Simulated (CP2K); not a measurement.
# CH2S (methanethial): revPBE-D3(BJ)/TZV2P-MOLOPT-PBE-GTH (core potential)

Aim: the energy change on altering one bond length of CH2S (methanethial) at revPBE-D3(BJ)/TZV2P-MOLOPT-PBE-GTH (core potential), from 2 runs. 

The results are computed with CP2K 2026.2.

1 further run of the same task is left out (set aside as unsound or not needed).

**Measured values to compare with.**

From NIST CCCBDB, for the gas: dipole moment 1.65 D.

The results are compared with them further down.

## 1. Starting point

CH2S: 4 atoms, total charge 0, spin state singlet. As SMILES, `C=S`. Geometry: relaxed at PBE0-D4/def2-TZVP.

Bond lengths: C1–S2 1.599 Å, C1–H3 1.090 Å, C1–H4 1.090 Å. Angles: S2–C1–H3 122.2°, S2–C1–H4 122.2°, H3–C1–H4 115.6°.

## 2. A single-point energy at revPBE-D3(BJ)/TZV2P-MOLOPT-PBE-GTH (core potential)

job.inp reads:

```
&GLOBAL
  PROJECT_NAME job
  RUN_TYPE ENERGY
  PRINT_LEVEL MEDIUM
&END

&FORCE_EVAL
  METHOD QS
  &DFT
    BASIS_SET_FILE_NAME BASIS_MOLOPT_UZH
    POTENTIAL_FILE_NAME POTENTIAL_UZH
    ! Quickstep
    &QS
      METHOD GPW
      EPS_DEFAULT 1.0E-10
    &END
    ! real-space grids
    &MGRID
      CUTOFF 400
      REL_CUTOFF 50
      NGRIDS 4
    &END
    &POISSON
      PERIODIC NONE
      POISSON_SOLVER MULTIPOLE
    &END
    &SCF
      SCF_GUESS ATOMIC
      EPS_SCF 1.0E-06
      MAX_SCF 150
      ADDED_MOS 3
      &DIAGONALIZATION
        ALGORITHM STANDARD
      &END
      &MIXING
        METHOD DIRECT_P_MIXING
        ALPHA 0.4
      &END
    &END
    &XC
      &XC_FUNCTIONAL
        &PBE
          PARAMETRIZATION REVPBE
        &END
      &END
      &VDW_POTENTIAL
        POTENTIAL_TYPE PAIR_POTENTIAL
        &PAIR_POTENTIAL
          TYPE DFTD3(BJ)
          PARAMETER_FILE_NAME dftd3.dat
          REFERENCE_FUNCTIONAL revPBE
          R_CUTOFF 15
        &END
      &END
    &END
    ! extra output
    &PRINT
      &MOMENTS
        PERIODIC F
        REFERENCE COM
        MAX_MOMENT 1
      &END
      &MO ON
        ENERGIES T
        OCCUPATION_NUMBERS T
        NDIGITS 6
        &EACH
          QS_SCF 0
        &END
        ADD_LAST NUMERIC
      &END
      &HIRSHFELD OFF
      &END
    &END
  &END
  &SUBSYS
    &CELL
      ABC 9.3 7.7 8.7
      PERIODIC NONE
    &END
    &COORD
      UNIT bohr
      C     -0.1816027    -0.0633814    -0.0759481
      S      2.4724988     0.8627356     1.0338881
      H     -1.8369272    -0.3350295     1.1207588
      H     -0.4539500    -0.4643246    -2.0786987
    &END
    &TOPOLOGY
      &CENTER_COORDINATES
      &END
    &END
    &KIND C
      BASIS_SET TZV2P-MOLOPT-PBE-GTH-q4
      POTENTIAL GTH-PBE-q4
    &END
    &KIND S
      BASIS_SET TZV2P-MOLOPT-PBE-GTH-q6
      POTENTIAL GTH-PBE-q6
    &END
    &KIND H
      BASIS_SET TZV2P-MOLOPT-PBE-GTH-q1
      POTENTIAL GTH-PBE-q1
    &END
  &END
&END
```

Command:

```bash
$ OMP_NUM_THREADS=1 cp2k.psmp -i job.inp > job.out 2>&1
```

The log of the run:

```text
CP2K| version string:                                       CP2K version 2026.2
[...]
 GLOBAL| Method name                                                        CP2K
[...]
 GLOBAL| Run type                                                         ENERGY
[...]
 DFT| Spin restricted Kohn-Sham (RKS) calculation                            RKS
 DFT| Multiplicity                                                             1
[...]
 DFT| Charge                                                                   0
[...]
 FUNCTIONAL| PBE:
[...]
 QS| Method:                                                                 GPW
[...]
 QS| Density cutoff [a.u.]:                                                200.0
[...]
 QS| Relative density cutoff [a.u.]:                                        25.0
[...]
                             - Atoms:                                          4
[...]
                             - Spherical basis functions:                     86
[...]
 Number of electrons:                                                         12
[...]
     1 P_Mix/Diag. 0.40E+00    0.7     0.74879004       -16.8674650233 -1.69E+01
[...]
    14 DIIS/Diag.  0.53E-06    0.8     0.00000072       -17.0736161994 -5.14E-12
  *** SCF run converged in    14 steps ***
[...]
  Overlap energy of the core charge distribution:               0.00000080504387
  Self energy of the core charge distribution:                -40.31725811719173
  Core Hamiltonian energy:                                     10.47486279959183
  Hartree energy:                                              17.44532147189479
  Exchange-correlation energy:                                 -4.67149196549465
  Dispersion energy:                                           -0.00505119327068
  Total energy:                                               -17.07361619942656
[...]
                     Mulliken Population Analysis
 #  Atom  Element  Kind  Atomic population                           Net charge
       1     C        1          3.805229                              0.194771
       2     S        2          6.319217                             -0.319217
       3     H        3          0.938202                              0.061798
       4     H        3          0.937352                              0.062648
 # Total charge                             12.000000                 -0.000000
[...]
  Dipole moment [Debye]
    X= -0.1447553E+01 Y= -0.5101989E+00 Z= -0.6136094E+00  Total=      1.6529460
 ENERGY| Total FORCE_EVAL ( QS ) energy [hartree]            -17.073616199426564
[...]
```

It took 12 s on 1 thread of Arm Neoverse V1, shared host; peak memory 0.58 GiB.

## 3. The distorted shape at the same level

calc.inp reads:

```
&GLOBAL
  PROJECT calc
  RUN_TYPE ENERGY
  PRINT_LEVEL MEDIUM
&END GLOBAL

&FORCE_EVAL
  METHOD QS
  &DFT
    BASIS_SET_FILE_NAME BASIS_MOLOPT_UZH
    POTENTIAL_FILE_NAME POTENTIAL_UZH
    &QS
      METHOD GPW
      EPS_DEFAULT 1.0E-10
    &END QS
    # plane-wave cutoff in Ry
    &MGRID
      CUTOFF 400
      REL_CUTOFF 50
      NGRIDS 4
    &END MGRID
    &POISSON
      PERIODIC NONE
      POISSON_SOLVER MULTIPOLE
    &END POISSON
    &SCF
      SCF_GUESS ATOMIC
      EPS_SCF 1.0E-06
      MAX_SCF 80
      ADDED_MOS 5
      &DIAGONALIZATION
        ALGORITHM STANDARD
      &END DIAGONALIZATION
      &MIXING
        METHOD DIRECT_P_MIXING
        ALPHA 0.4
      &END MIXING
    &END SCF
    &XC
      &XC_FUNCTIONAL
        &PBE
          PARAMETRIZATION REVPBE
        &END PBE
      &END XC_FUNCTIONAL
      &VDW_POTENTIAL
        POTENTIAL_TYPE PAIR_POTENTIAL
        &PAIR_POTENTIAL
          TYPE DFTD3(BJ)
          PARAMETER_FILE_NAME dftd3.dat
          REFERENCE_FUNCTIONAL revPBE
          R_CUTOFF 15
        &END PAIR_POTENTIAL
      &END VDW_POTENTIAL
    &END XC
    &PRINT
      &MOMENTS
        PERIODIC F
        REFERENCE COM
        MAX_MOMENT 1
      &END MOMENTS
      &MO ON
        ENERGIES T
        OCCUPATION_NUMBERS T
        NDIGITS 6
        &EACH
          QS_SCF 0
        &END EACH
        ADD_LAST NUMERIC
      &END MO
      &HIRSHFELD OFF
      &END HIRSHFELD
    &END PRINT
  &END DFT
  &SUBSYS
    # vacuum box
    &CELL
      ABC 9.3 7.7 8.9
      PERIODIC NONE
    &END CELL
    &COORD
      C     -0.074478    -0.001708     0.118814
      S      1.330012     0.488372     0.706114
      H     -0.950438    -0.145458     0.752084
      H     -0.240220    -0.245710    -1.100000
    &END COORD
    &TOPOLOGY
      &CENTER_COORDINATES
      &END CENTER_COORDINATES
    &END TOPOLOGY
    &KIND C
      BASIS_SET TZV2P-MOLOPT-PBE-GTH-q4
      POTENTIAL GTH-PBE-q4
    &END KIND
    &KIND S
      BASIS_SET TZV2P-MOLOPT-PBE-GTH-q6
      POTENTIAL GTH-PBE-q6
    &END KIND
    &KIND H
      BASIS_SET TZV2P-MOLOPT-PBE-GTH-q1
      POTENTIAL GTH-PBE-q1
    &END KIND
  &END SUBSYS
&END FORCE_EVAL
```

Command:

```bash
$ OMP_NUM_THREADS=1 cp2k.psmp calc.inp > calc.out
```

The log of the run:

```text
CP2K| version string:                                       CP2K version 2026.2
[...]
 GLOBAL| Method name                                                        CP2K
[...]
 GLOBAL| Run type                                                         ENERGY
[...]
 DFT| Spin restricted Kohn-Sham (RKS) calculation                            RKS
 DFT| Multiplicity                                                             1
[...]
 DFT| Charge                                                                   0
[...]
 FUNCTIONAL| PBE:
[...]
 QS| Method:                                                                 GPW
[...]
 QS| Density cutoff [a.u.]:                                                200.0
[...]
 QS| Relative density cutoff [a.u.]:                                        25.0
[...]
                             - Atoms:                                          4
[...]
                             - Spherical basis functions:                     86
[...]
 Number of electrons:                                                         12
[...]
     1 P_Mix/Diag. 0.40E+00    0.7     0.71328523       -16.8529131675 -1.69E+01
[...]
    15 DIIS/Diag.  0.94E-07    0.8     0.00000010       -17.0630655136 -1.04E-12
  *** SCF run converged in    15 steps ***
[...]
  Overlap energy of the core charge distribution:               0.00000048986683
  Self energy of the core charge distribution:                -40.31725811719173
  Core Hamiltonian energy:                                     10.33208279151939
  Hartree energy:                                              17.54887072512933
  Exchange-correlation energy:                                 -4.62173402959990
  Dispersion energy:                                           -0.00502737327787
  Total energy:                                               -17.06306551355394
[...]
                     Mulliken Population Analysis
 #  Atom  Element  Kind  Atomic population                           Net charge
       1     C        1          3.789572                              0.210428
       2     S        2          6.293246                             -0.293246
       3     H        3          0.923696                              0.076304
       4     H        3          0.993487                              0.006513
 # Total charge                             12.000000                 -0.000000
[...]
  Dipole moment [Debye]
    X= -0.1357644E+01 Y= -0.4627883E+00 Z= -0.4812665E+00  Total=      1.5129405
 ENERGY| Total FORCE_EVAL ( QS ) energy [hartree]            -17.063065513553941
[...]
```

Wall time 13 s (1 thread of Arm Neoverse V1, shared host); peak memory 0.58 GiB.

## 4. Outcome

Level: revPBE-D3(BJ)/TZV2P-MOLOPT-PBE-GTH (core potential).

```
                                                         quantity          value
                                        first shape: total energy   -17.07362 Eh
                                       first shape: dipole moment         1.65 D
                                         first shape: HOMO energy       -5.35 eV
                                         first shape: LUMO energy       -3.40 eV
                                       first shape: HOMO–LUMO gap        1.94 eV
                                   first shape: dispersion energy  -13.26 kJ/mol
                                    distorted shape: total energy   -17.06307 Eh
                                   distorted shape: dipole moment         1.51 D
                                     distorted shape: HOMO energy       -5.39 eV
                                     distorted shape: LUMO energy       -3.41 eV
                                   distorted shape: HOMO–LUMO gap        1.98 eV
                               distorted shape: dispersion energy  -13.20 kJ/mol
energy change with the C1–H4 bond stretched from 1.090 to 1.254 Å       0.287 eV
```

In words: With the C1–H4 bond stretched from 1.090 to 1.254 Å the energy rises by 0.29 eV (6.6 kcal/mol). The first shape isn't relaxed at this level, so the change isn't measured from a minimum. Experiment gives 1.65 D for the dipole moment (NIST CCCBDB), so the computed value is within 0.01 D.
